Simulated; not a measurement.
# CHBSi (triplet): correlated methods under varied settings at a displaced geometry (v2)

What do other methods and options give for CHBSi (triplet) at this geometry, and how long do they take?

The runs use an electronic-structure code, Gaussian basis; the settings change from run to run.

20 further runs of the same task are left out: 9 that didn't finish, 11 set aside as unsound or not needed.

## Step 1: The geometry

The geometry is a PBE0/def2-TZVP stationary point (not a proven minimum) with its atoms shifted at random (size 0.100 Å).

4 atoms, charge 0, spin multiplicity 3.

Atoms are counted from 1 here; the program's logs count them from 0.

Bond lengths: B1–C2 1.487 Å, B1–Si3 2.005 Å, C2–Si3 1.764 Å, C2–H4 1.045 Å. Angles: C2–B1–Si3 58.4°, B1–C2–Si3 75.6°, B1–C2–H4 124.8°, Si3–C2–H4 154.8°, B1–Si3–C2 45.9°.

## Step 2: MRCISD+Q(relaxed)(4,5)/STO-3G

in.yaml

```yaml
crystal:
  periodic: [false, false, false]
  atoms:
    - {symbol: B, position_ang: [0.085988, -0.893225, 0.962660]}
    - {symbol: C, position_ang: [-0.078886, 0.582215, 0.875072]}
    - {symbol: Si, position_ang: [-0.002266, 0.050049, -0.804523]}
    - {symbol: H, position_ang: [0.080843, 1.248299, 1.664677]}
basis:
  gaussian: {orbitals: STO-3G, point_charges: [{charge: -0.50, position_ang: [2.951, 0.474, -0.108]}]}
magnetization: {spin_polarized: false, initial_magnetization: 2}
hamiltonian: {pseudopotentials: {relativity: scalar}}
correlation: {method: fic_mrcisd_q_relaxed, electrons: outside_noble_gas, active_space: {window: {electrons: 4, orbitals: 5}}}
```

Started as:

```console
> dft run in.yaml --threads 1 --pin off --events-out ev --progress --plain --max-ram 2393MiB
```

What it wrote:

```text
Functional definition: HF
  name "HF"
  cite "Fock, Z. Phys. 61, 126 (1930) doi:10.1007/BF01340294"
  parent pbe
  exchange = exact_x
  correlation = 0
241 factors; integrals over basis functions are off by at most 7.5e-5 eV
mean field evaluation 1: about -9473.9990 eV, gradient 1.1e1 eV
mean field evaluation 2: about -9474.0374 eV, gradient 1.1e1 eV
mean field evaluation 4: about -9475.3327 eV, gradient 3.2e0 eV
mean field evaluation 8: about -9475.6520 eV, gradient 1.5e-1 eV
mean field evaluation 16: about -9468.0322 eV, gradient 7.3e0 eV
mean field -9475.65148540 eV, -348.2237692610 hartree, gradient 1.9e-6 eV, S^2 2.000000; 2 other end points of the search recorded, 0 dependent functions left out
reference -9475.65148540 eV, -348.2237692610 hartree; 14, 12 occupied and 6, 8 virtual orbitals, 241 factors
state -9476.57858606 eV, -348.2578395822 hartree
contracted CI cycle   1: correlation -0.00000000 eV, -0.0000000000 hartree, residual 1.22e1 eV
contracted CI cycle   2: correlation -3.16514224 eV, -0.1163168318 hartree, residual 2.89e0 eV
contracted CI cycle   3: correlation -3.40578197 eV, -0.1251601789 hartree, residual 1.01e0 eV
contracted CI cycle   4: correlation -3.43719166 eV, -0.1263144635 hartree, residual 4.46e-1 eV
contracted CI cycle   5: correlation -3.44401031 eV, -0.1265650443 hartree, residual 2.25e-1 eV
contracted CI cycle   6: correlation -3.44607932 eV, -0.1266410791 hartree, residual 1.22e-1 eV
contracted CI cycle   7: correlation -3.44652677 eV, -0.1266575226 hartree, residual 5.90e-2 eV
contracted CI cycle   8: correlation -3.44663814 eV, -0.1266616155 hartree, residual 2.54e-2 eV
contracted CI cycle   9: correlation -3.44665666 eV, -0.1266622962 hartree, residual 1.02e-2 eV
contracted CI cycle  10: correlation -3.44665990 eV, -0.1266624150 hartree, residual 4.59e-3 eV
contracted CI cycle  11: correlation -3.44666057 eV, -0.1266624398 hartree, residual 1.89e-3 eV
contracted CI cycle  12: correlation -3.44666069 eV, -0.1266624440 hartree, residual 7.95e-4 eV
state -9476.57858606 eV, -348.2578395822 hartree; corrected -9480.38965637 eV, -348.3978938327 hartree
state -9476.56452754 eV, -348.2573229411 hartree
contracted CI cycle   1: correlation 0.00000000 eV, 0.0000000000 hartree, residual 1.22e1 eV
contracted CI cycle   2: correlation -3.20092300 eV, -0.1176317506 hartree, residual 2.85e0 eV
contracted CI cycle   3: correlation -3.42923494 eV, -0.1260220596 hartree, residual 9.96e-1 eV
contracted CI cycle   4: correlation -3.45850058 eV, -0.1270975521 hartree, residual 4.20e-1 eV
contracted CI cycle   5: correlation -3.46442764 eV, -0.1273153677 hartree, residual 1.91e-1 eV
contracted CI cycle   6: correlation -3.46593782 eV, -0.1273708655 hartree, residual 9.75e-2 eV
contracted CI cycle   7: correlation -3.46624199 eV, -0.1273820437 hartree, residual 5.03e-2 eV
contracted CI cycle   8: correlation -3.46632442 eV, -0.1273850730 hartree, residual 2.12e-2 eV
contracted CI cycle   9: correlation -3.46633826 eV, -0.1273855813 hartree, residual 8.50e-3 eV
contracted CI cycle  10: correlation -3.46634050 eV, -0.1273856639 hartree, residual 3.96e-3 eV
contracted CI cycle  11: correlation -3.46634101 eV, -0.1273856825 hartree, residual 1.72e-3 eV
contracted CI cycle  12: correlation -3.46634111 eV, -0.1273856861 hartree, residual 7.30e-4 eV
state -9476.56452754 eV, -348.2573229411 hartree; corrected -9480.39524050 eV, -348.3980990456 hartree
state -9476.56452754 eV, -348.2573229411 hartree; corrected -9480.39524050 eV, -348.3980990456 hartree
the orbitals are reached from a further start. From the first start the search ends at -9476.57852023 eV, -348.2578371630 hartree
WARN: the results are in doubt because another end's mean lies 0.014 eV lower, and its corrected mean 0.006 eV higher
Total energy: -9480.39524050 eV, -348.3980990456 hartree
Relativity: scalar
In doubt: another end's mean lies 0.014 eV lower, and its corrected mean 0.006 eV higher
```

Wall time 0.75 s (1 thread of Arm Neoverse V2, shared host).

From the report: 100 determinants; active occupations 1.90, 1.00, 1.00, 0.08, 0.02. The program marks this result as in doubt; its last lines say why.

## Step 3: CASSCF(12,7)/STO-3G

in.yaml

```yaml
crystal:
  periodic: [false, false, false]
  atoms:
    - {symbol: B, position_ang: [0.085988, -0.893225, 0.962660]}
    - {symbol: C, position_ang: [-0.078886, 0.582215, 0.875072]}
    - {symbol: Si, position_ang: [-0.002266, 0.050049, -0.804523]}
    - {symbol: H, position_ang: [0.080843, 1.248299, 1.664677]}
basis:
  gaussian: {orbitals: STO-3G}
magnetization: {spin_polarized: false, initial_magnetization: 2}
correlation: {active_space: {window: {electrons: 12, orbitals: 7}}}
```

Same command.

What it wrote:

```text
Functional definition: HF
  name "HF"
  cite "Fock, Z. Phys. 61, 126 (1930) doi:10.1007/BF01340294"
  parent pbe
  exchange = exact_x
  correlation = 0
241 factors; integrals over basis functions are off by at most 7.5e-5 eV
mean field evaluation 1: about -9460.8085 eV, gradient 1.0e1 eV
mean field evaluation 2: about -9460.8469 eV, gradient 1.0e1 eV
mean field evaluation 4: about -9462.1289 eV, gradient 3.2e0 eV
mean field evaluation 8: about -9462.4308 eV, gradient 1.4e-1 eV
mean field evaluation 16: about -9455.4073 eV, gradient 7.2e0 eV
mean field -9462.43026987 eV, -347.7378985522 hartree, gradient 1.8e-6 eV, S^2 2.000000; 2 other end points of the search recorded, 0 dependent functions left out
reference -9462.43026987 eV, -347.7378985522 hartree; 14, 12 occupied and 6, 8 virtual orbitals, 241 factors
state -9462.44012448 eV, -347.7382607023 hartree
Total energy: -9462.44012448 eV, -347.7382607023 hartree
```

Run time: 0.42 s. Hardware: 1 thread of Arm Neoverse V2, shared host.

From the report: 49 determinants; active occupations 2.00, 2.00, 2.00, 2.00, 2.00, 1.00, 1.00.

## Step 4: MP2 on ROHF/cc-pVDZ

Changes to in.yaml since step 3:

```diff
@@ -8,4 +8,6 @@
 basis:
-  gaussian: {orbitals: STO-3G}
+  gaussian: {orbitals: cc-pVDZ}
 magnetization: {spin_polarized: false, initial_magnetization: 2}
-correlation: {active_space: {window: {electrons: 12, orbitals: 7}}}
+correlation: {method: mp2, electrons: valence}
+accuracy: high
+output: {forces: true}
```

The command is unchanged.

What it wrote:

```text
Functional definition: HF
  name "HF"
  cite "Fock, Z. Phys. 61, 126 (1930) doi:10.1007/BF01340294"
  parent pbe
  exchange = exact_x
  correlation = 0
1127 factors; integrals over basis functions are off by at most 3.6e-9 eV
mean field evaluation 1: about -9573.1680 eV, gradient 2.3e1 eV
mean field evaluation 2: about -9573.2593 eV, gradient 2.3e1 eV
mean field evaluation 4: about -9575.4718 eV, gradient 4.1e0 eV
mean field evaluation 8: about -9575.8081 eV, gradient 8.3e-1 eV
mean field evaluation 16: about -9575.8350 eV, gradient 4.6e-5 eV
mean field evaluation 32: about -9575.5894 eV, gradient 5.3e0 eV
mean field -9575.83495229 eV, -351.9054437628 hartree, gradient 1.4e-8 eV, S^2 2.000000; 3 other end points of the search recorded, 0 dependent functions left out
7 core orbitals not correlated: weight in the atoms' cores, before any rotation towards them, 1.000 or more for the frozen orbitals, at most 0.000 for the correlated occupied ones
reference -9575.83495229 eV, -351.9054437628 hartree; 7, 5 occupied and 37, 39 virtual orbitals, 1127 factors
second order -7.14861674 eV of doubles, -0.08866607 eV of singles
the calculation of the forces begins
Total energy: -9583.07223510 eV, -352.1714090003 hartree
Atom 0 at     0.085988    -0.893225     0.962660 Å, force    -0.042848    -0.779801     0.335506 eV/Å
Atom 1 at    -0.078886     0.582215     0.875072 Å, force     0.264405    -0.878179    -1.218118 eV/Å
Atom 2 at    -0.002266     0.050049    -0.804523 Å, force    -0.174522     0.138279    -0.673094 eV/Å
Atom 3 at     0.080843     1.248299     1.664677 Å, force    -0.047034     1.519702     1.555706 eV/Å
Dipole moment:     0.039135     0.187342    -0.063258 e Å
```

Run time: 2.3 s. Hardware: 1 thread of Arm Neoverse V2, shared host.

## Step 5: BCCD(T) on UHF/def2-SVP

Changes to in.yaml since step 4:

```diff
@@ -8,6 +8,4 @@
 basis:
-  gaussian: {orbitals: cc-pVDZ}
-magnetization: {spin_polarized: false, initial_magnetization: 2}
-correlation: {method: mp2, electrons: valence}
-accuracy: high
-output: {forces: true}
+  gaussian: {orbitals: def2-SVP}
+magnetization: {spin_polarized: true, initial_magnetization: 2}
+correlation: {method: bccd_t, electrons: outside_noble_gas, diis_vectors: 2}
```

Same command.

What it wrote:

```text
Functional definition: HF
  name "HF"
  cite "Fock, Z. Phys. 61, 126 (1930) doi:10.1007/BF01340294"
  parent pbe
  exchange = exact_x
  correlation = 0
508 factors; integrals over basis functions are off by at most 9.4e-4 eV
mean field evaluation 1: about -9569.0374 eV, gradient 1.8e1 eV
mean field evaluation 2: about -9569.0735 eV, gradient 1.8e1 eV
mean field evaluation 4: about -9571.5905 eV, gradient 3.2e0 eV
mean field evaluation 8: about -9572.0191 eV, gradient 6.5e-1 eV
mean field evaluation 16: about -9572.0517 eV, gradient 1.7e-6 eV
mean field evaluation 32: about -9570.8661 eV, gradient 5.3e0 eV
mean field evaluation 64: about -9570.2938 eV, gradient 2.1e-3 eV
mean field evaluation 96: about -9569.4286 eV, gradient 2.3e-3 eV
mean field evaluation 128: about -9567.0185 eV, gradient 1.7e1 eV
mean field -9572.05166604 eV, -351.7664105572 hartree, gradient 2.5e-6 eV, S^2 2.073352; 4 other end points of the search recorded, 0 dependent functions left out
determinant -9572.05166604 eV, -351.7664105572 hartree, with singles and doubles -9579.79001269 eV, -352.0507895516 hartree
determinant -9570.29384906 eV, -351.7018119748 hartree, with singles and doubles -9577.61308443 eV, -351.9707889135 hartree
determinant -9569.42858431 eV, -351.6700140818 hartree, with singles and doubles -9576.97587790 eV, -351.9473720055 hartree
7 core orbitals not correlated: weight in the atoms' cores, before any rotation towards them, 1.000 or more for the frozen orbitals, at most 0.000 for the correlated occupied ones
reference -9572.05166604 eV, -351.7664105572 hartree; 7, 5 occupied and 37, 39 virtual orbitals, 508 factors
second order -6.96286677 eV of doubles, -0.00000000 eV of singles
cycle   1  -7.70873138 eV  change    3.0e-2 eV  update   1.4e-2
cycle   2  -7.71805305 eV  change   -9.3e-3 eV  update   5.9e-3
cycle   3  -7.71387553 eV  change    4.2e-3 eV  update   4.4e-3
cycle   4  -7.71130056 eV  change    2.6e-3 eV  update   2.8e-3
cycle   5  -7.71289913 eV  change   -1.6e-3 eV  update   1.4e-3
cycle   6  -7.71276926 eV  change    1.3e-4 eV  update   8.3e-4
cycle   7  -7.71294906 eV  change   -1.8e-4 eV  update   5.2e-4
cycle   8  -7.71304472 eV  change   -9.6e-5 eV  update   3.7e-4
cycle   9  -7.71298803 eV  change    5.7e-5 eV  update   2.4e-4
cycle  10  -7.71297149 eV  change    1.7e-5 eV  update   1.7e-4
cycle  11  -7.71291239 eV  change    5.9e-5 eV  update   1.2e-4
cycle  12  -7.71291349 eV  change   -1.1e-6 eV  update   8.5e-5
cycle  13  -7.71290132 eV  change    1.2e-5 eV  update   6.7e-5
cycle  14  -7.71290890 eV  change   -7.6e-6 eV  update   5.2e-5
cycle  15  -7.71291130 eV  change   -2.4e-6 eV  update   4.0e-5
cycle  16  -7.71292430 eV  change   -1.3e-5 eV  update   3.0e-5
cycle  17  -7.71292862 eV  change   -4.3e-6 eV  update   2.2e-5
cycle  18  -7.71293455 eV  change   -5.9e-6 eV  update   1.5e-5
cycle  19  -7.71293658 eV  change   -2.0e-6 eV  update   1.1e-5
cycle  20  -7.71293949 eV  change   -2.9e-6 eV  update   8.0e-6
cycle  21  -7.71293884 eV  change    6.5e-7 eV  update   5.8e-6
perturbative correction -0.46540934 eV, -0.0171034778 hartree
Total energy: -9580.23001422 eV, -352.0669593094 hartree
```

It took 3.5 s on 1 thread of Arm Neoverse V2, shared host.

From the report: ⟨S²⟩ of the determinant 2.073 (pure triplet: 2.00); correlation -8.1783 eV; largest double amplitude 0.05.

## Step 6: NEVPT2(2,6)/6-31G

Changes to in.yaml since step 5:

```diff
@@ -8,4 +8,4 @@
 basis:
-  gaussian: {orbitals: def2-SVP}
-magnetization: {spin_polarized: true, initial_magnetization: 2}
-correlation: {method: bccd_t, electrons: outside_noble_gas, diis_vectors: 2}
+  gaussian: {orbitals: 6-31G}
+magnetization: {spin_polarized: false, initial_magnetization: 2}
+correlation: {method: sc_nevpt2, electrons: valence, active_space: {window: {electrons: 2, orbitals: 6}}}
```

Same command.

What it wrote:

```text
Functional definition: HF
  name "HF"
  cite "Fock, Z. Phys. 61, 126 (1930) doi:10.1007/BF01340294"
  parent pbe
  exchange = exact_x
  correlation = 0
425 factors; integrals over basis functions are off by at most 2.2e-4 eV
mean field evaluation 1: about -9571.6363 eV, gradient 1.9e1 eV
mean field evaluation 2: about -9571.7219 eV, gradient 1.9e1 eV
mean field evaluation 4: about -9573.4246 eV, gradient 3.9e0 eV
mean field evaluation 8: about -9573.7063 eV, gradient 2.5e-1 eV
mean field evaluation 16: about -9570.4962 eV, gradient 1.5e1 eV
mean field -9573.71001010 eV, -351.8273535773 hartree, gradient 2.6e-6 eV, S^2 2.000000; 1 other end points of the search recorded, 0 dependent functions left out
reference -9573.71001010 eV, -351.8273535773 hartree; 14, 12 occupied and 19, 21 virtual orbitals, 425 factors
state -9573.79330050 eV, -351.8304144433 hartree
state -9573.79330050 eV, -351.8304144433 hartree; corrected -9578.53837524 eV, -352.0047927234 hartree
Total energy: -9578.53837524 eV, -352.0047927234 hartree
```

Wall time 0.96 s (1 thread of Arm Neoverse V2, shared host).

From the report: 36 determinants; active occupations 1.00, 1.00, 0.00, 0.00, 0.00, 0.00.

## Step 7: CISD/6-31++G**

Changes to in.yaml since step 6:

```diff
@@ -8,4 +8,5 @@
 basis:
-  gaussian: {orbitals: 6-31G}
+  gaussian: {orbitals: "6-31++G**"}
 magnetization: {spin_polarized: false, initial_magnetization: 2}
-correlation: {method: sc_nevpt2, electrons: valence, active_space: {window: {electrons: 2, orbitals: 6}}}
+correlation: {active_space: {ras: {orbitals: [5, 2, 53], electrons: 12, max_holes: 2, max_particles: 2}, fixed_orbitals: true}}
+output: {forces: true}
```

Launched as before.

What it wrote:

```text
Functional definition: HF
  name "HF"
  cite "Fock, Z. Phys. 61, 126 (1930) doi:10.1007/BF01340294"
  parent pbe
  exchange = exact_x
  correlation = 0
580 factors; integrals over basis functions are off by at most 1.3e-3 eV
mean field evaluation 1: about -9571.4033 eV, gradient 3.2e1 eV
mean field evaluation 2: about -9571.4613 eV, gradient 3.2e1 eV
mean field evaluation 4: about -9574.9452 eV, gradient 4.6e0 eV
mean field evaluation 8: about -9575.3140 eV, gradient 1.1e0 eV
mean field evaluation 16: about -9575.3670 eV, gradient 3.0e-6 eV
mean field evaluation 32: about -9575.3626 eV, gradient 3.9e-1 eV
mean field -9575.36701169 eV, -351.8882472627 hartree, gradient 1.6e-6 eV, S^2 2.000000; 3 other end points of the search recorded, 0 dependent functions left out
reference -9575.36701169 eV, -351.8882472627 hartree; 14, 12 occupied and 53, 55 virtual orbitals, 580 factors
state -9582.58039904 eV, -352.1533343583 hartree
the calculation of the forces begins
Total energy: -9582.58039904 eV, -352.1533343583 hartree
Atom 0 at     0.085988    -0.893225     0.962660 Å, force    -0.122866    -0.040507     0.276323 eV/Å
Atom 1 at    -0.078886     0.582215     0.875072 Å, force     0.445843    -1.462174    -1.411896 eV/Å
Atom 2 at    -0.002266     0.050049    -0.804523 Å, force    -0.192981     0.432585     0.195160 eV/Å
Atom 3 at     0.080843     1.248299     1.664677 Å, force    -0.129996     1.070096     0.940413 eV/Å
Dipole moment:     0.055774     0.140799    -0.109771 e Å
```

Wall time 17 s (1 thread of Arm Neoverse V2, shared host); peak memory 0.62 GiB.

From the report: 613,100 determinants.

## Step 8: All runs side by side

Where basis and cores are those of an earlier UCCSDT(Q)/cc-pVDZ run (-9584.3170 eV), and the state is the same kind, the miss against it is given. † marks a result that the program doubts.

```
                                                                  level         correlated  functions  energy (eV)  from UCCSDT(Q) (meV)    time
MRCISD+Q(relaxed)(4,5)/STO-3G (beside a point charge, relativity set) †  outside noble gas         20   -9480.3952                        0.75 s
                                                    CASSCF(12,7)/STO-3G                            20   -9462.4401                        0.42 s
                                                    MP2 on ROHF/cc-pVDZ            valence         51   -9583.0722                1244.8   2.3 s
                                                BCCD(T) on UHF/def2-SVP  outside noble gas         51   -9580.2300                         3.5 s
                                                      NEVPT2(2,6)/6-31G            valence         33   -9578.5384                        0.96 s
                                                         CISD/6-31++G**            valence         67   -9582.5804                          17 s
```

## Step 9: What came out

```
quantity                        value
    runs                            6
quickest  CASSCF(12,7)/STO-3G, 0.42 s
 slowest         CISD/6-31++G**, 17 s
```

In words: Total energies in different bases, with other cores or another treatment of relativity can't be set against each other. CISD/6-31++G** took 41 times as long as CASSCF(12,7)/STO-3G; the jobs differ in more than the method.
